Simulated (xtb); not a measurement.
xtb input (GFN1-xTB):

```bash
xtb mol.xyz --gfn 1 --opt tight --chrg 0 --uhf 0
```
mol.xyz:
```
3

S     -0.00000000    -0.00000000    -1.55270816
C      0.00000000     0.00000000     0.00000000
S      0.00000000     0.00000000     1.55270816
```

Output:

```
-----------------------------------------------------------
     |                   =====================                   |
     |                           x T B                           |
     |                   =====================                   |
     |                         S. Grimme                         |
     |          Mulliken Center for Theoretical Chemistry        |
     |                    University of Bonn                     |
      -----------------------------------------------------------

   xtb is free software: you can redistribute it and/or modify it under
   the terms of the GNU Lesser General Public License as published by
   the Free Software Foundation, either version 3 of the License, or
   (at your option) any later version.

   xtb is distributed in the hope that it will be useful,
   but WITHOUT ANY WARRANTY; without even the implied warranty of
   MERCHANTABILITY or FITNESS FOR A PARTICULAR PURPOSE.  See the
   GNU Lesser General Public License for more details.

   Cite this work as:
   * C. Bannwarth, E. Caldeweyher, S. Ehlert, A. Hansen, P. Pracht,
     J. Seibert, S. Spicher, S. Grimme, WIREs Comput. Mol. Sci., 2020, 11,
     e01493. DOI: 10.1002/wcms.1493

   for GFN2-xTB:
   * C. Bannwarth, S. Ehlert and S. Grimme., J. Chem. Theory Comput., 2019,
     15, 1652-1671. DOI: 10.1021/acs.jctc.8b01176
   for GFN1-xTB:
   * S. Grimme, C. Bannwarth, P. Shushkov, J. Chem. Theory Comput., 2017,
     13, 1989-2009. DOI: 10.1021/acs.jctc.7b00118
   for GFN0-xTB:
   * P. Pracht, E. Caldeweyher, S. Ehlert, S. Grimme, ChemRxiv, 2019, preprint.
     DOI: 10.26434/chemrxiv.8326202.v1
   for GFN-FF:
   * S. Spicher and S. Grimme, Angew. Chem. Int. Ed., 2020, 59, 15665-15673.
     DOI: 10.1002/anie.202004239

   for ALPB and GBSA implicit solvation:
   * S. Ehlert, M. Stahn, S. Spicher, S. Grimme, J. Chem. Theory Comput.,
     2021, 17, 4250-4261. DOI: 10.1021/acs.jctc.1c00471

   for ddCOSMO and CPCM-X implicit solvation:
   * M. Stahn, S. Ehlert, S. Grimme, J. Phys. Chem. A,
     2023, XX, XXXX-XXXX. DOI: 10.1021/acs.jpca.3c04382

   for DFT-D4:
   * E. Caldeweyher, C. Bannwarth and S. Grimme, J. Chem. Phys., 2017,
     147, 034112. DOI: 10.1063/1.4993215
   * E. Caldeweyher, S. Ehlert, A. Hansen, H. Neugebauer, S. Spicher,
     C. Bannwarth and S. Grimme, J. Chem. Phys., 2019, 150, 154122.
     DOI: 10.1063/1.5090222
   * E. Caldeweyher, J.-M. Mewes, S. Ehlert and S. Grimme, Phys. Chem. Chem. Phys.
     2020, 22, 8499-8512. DOI: 10.1039/D0CP00502A

   for sTDA-xTB:
   * S. Grimme and C. Bannwarth, J. Chem. Phys., 2016, 145, 054103.
     DOI: 10.1063/1.4959605

   in the mass-spec context:
   * V. Asgeirsson, C. Bauer and S. Grimme, Chem. Sci., 2017, 8, 4879.
[...]
 classical contributions        ...        0 min,  0.000 sec (  0.060%)
 integral evaluation            ...        0 min,  0.001 sec ( 13.926%)
 iterations                     ...        0 min,  0.000 sec (  5.728%)
 molecular gradient             ...        0 min,  0.005 sec ( 77.778%)
 printout                       ...        0 min,  0.000 sec (  1.511%)

         :::::::::::::::::::::::::::::::::::::::::::::::::::::
         ::                     SUMMARY                     ::
         :::::::::::::::::::::::::::::::::::::::::::::::::::::
         :: total energy              -9.461458243937 Eh    ::
         :: gradient norm              0.000000179654 Eh/a0 ::
         :: HOMO-LUMO gap              3.671205422542 eV    ::
         ::.................................................::
         :: SCC energy                -9.549247533712 Eh    ::
         :: -> electrostatic           0.007399911874 Eh    ::
         :: repulsion energy           0.088760217247 Eh    ::
         :: dispersion energy         -0.000970927471 Eh    ::
         :: halogen bond corr.         0.000000000000 Eh    ::
         :: add. restraining           0.000000000000 Eh    ::
         :: total charge              -0.000000000000 e     ::
         :::::::::::::::::::::::::::::::::::::::::::::::::::::

           -------------------------------------------------
          |                Property Printout                |
           -------------------------------------------------

    * Orbital Energies and Occupations

         #    Occupation            Energy/Eh            Energy/eV
      -------------------------------------------------------------
         1        2.0000           -0.8914258             -24.2569
         2        2.0000           -0.8793741             -23.9290
         3        2.0000           -0.6190150             -16.8443
         4        2.0000           -0.5307488             -14.4424
         5        2.0000           -0.5237213             -14.2512
         6        2.0000           -0.5237213             -14.2512
         7        2.0000           -0.4333805             -11.7929
         8        2.0000           -0.4333805             -11.7929 (HOMO)
         9                         -0.2984662              -8.1217 (LUMO)
        10                         -0.2984662              -8.1217
        11                         -0.1769323              -4.8146
        12                         -0.1175040              -3.1974
        13                         -0.0528884              -1.4392
        14                         -0.0528884              -1.4392
        15                         -0.0520493              -1.4163
        16                         -0.0520493              -1.4163
        17                         -0.0489608              -1.3323
        18                         -0.0489608              -1.3323
        19                          0.0725425               1.9740
       ...                                ...                  ...
        22                          0.9785772              26.6284
      -------------------------------------------------------------
                  HL-Gap            0.1349143 Eh            3.6712 eV
             Fermi-level           -0.3659233 Eh           -9.9573 eV

  Mulliken/CM5 charges         n(s)   n(p)   n(d)
     1S    -0.10937 -0.13073   1.911  4.195  0.004
     2C     0.21874  0.26147   1.119  2.662  0.000
     3S    -0.10937 -0.13073   1.911  4.195  0.004

Wiberg/Mayer (AO) data.
largest (>0.10) Wiberg bond orders for each atom

 ---------------------------------------------------------------------------
     #   Z sym  total        # sym  WBO       # sym  WBO       # sym  WBO
 ---------------------------------------------------------------------------
     1  16 S    2.451 --     2 C    1.971     3 S    0.480
     2   6 C    3.941 --     3 S    1.971     1 S    1.971
     3  16 S    2.451 --     2 C    1.971     1 S    0.480
 ---------------------------------------------------------------------------

Topologies differ in total number of bonds
Writing topology from bond orders to xtbtopo.mol

 dipole moment from electron density (au)
     X       Y       Z
   0.0000   0.0000   0.0000  total (Debye):    0.000

           -------------------------------------------------
Note: The following floating-point exceptions are signalling: IEEE_UNDERFLOW_FLAG IEEE_DENORMAL
normal termination of xtb
          |                Geometry Summary                 |
           -------------------------------------------------

      molecular mass/u    :       76.1403107
   center of mass at/Å    :       -0.0000000       0.0000000       0.0000000
  moments of inertia/u·Å² :        0.5400466E-30   0.1547714E+03   0.1547714E+03
rotational constants/cm⁻¹ :        0.3121514E+32   0.1089195E+00   0.1089195E+00

 * 2 selected distances

     #   Z          #   Z                                           value/Å
     1  16 S        2   6 C                                       1.5535177 (max)
     2   6 C        3  16 S                                       1.5535177

 * 1 distinct bonds (by element types)

   Z      Z             #   av. dist./Å        max./Å        min./Å
   6 C   16 S           2     1.5535177     1.5535177     1.5535177

optimized geometry written to: xtbopt.xyz

           -------------------------------------------------
          | TOTAL ENERGY               -9.461458243937 Eh   |
          | GRADIENT NORM               0.000000179654 Eh/α |
          | HOMO-LUMO GAP               3.671205422542 eV   |
           -------------------------------------------------

------------------------------------------------------------------------
------------------------------------------------------------------------
 total:
 SCF:
 ANC optimizer:
```
